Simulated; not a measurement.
## Zinc-blende AlAs

All values below come from r²SCAN (plane waves, PAW).

Settings: plane-wave cutoff 560 eV, 10×10×10 k mesh, Fermi–Dirac smearing 0.01 eV, scalar-relativistic PAW data made under PBE.

Cell (relaxed at this level):

```xyz
2
Lattice="0.0000 2.8390 2.8390 2.8390 0.0000 2.8390 2.8390 2.8390 0.0000" Properties=species:S:1:pos:R:3 pbc="T T T"
Al     0.0000     0.0000     0.0000
As     1.4195     1.4195     1.4195
```

```
Item                                                     Result
-------------------------------------------  ------------------
bulk modulus B0                                        75.8 GPa
band gap                                     1.82 eV (indirect)
smallest direct gap on the k points sampled             2.63 eV
width of the whole s-p valence band                    12.27 eV
pressure derivative B′ of the bulk modulus                  4.2
```

Measured, for comparison: bulk modulus 75 GPa (0 K value with the zero-point phonon effect removed; as tabulated in Mejia-Rodriguez and Trickey (2018), arXiv:1807.09216). Computed (rounded) less measured: bulk modulus +1 %.

Spin–orbit coupling is not included.

The result took around 60 core-seconds (rough).
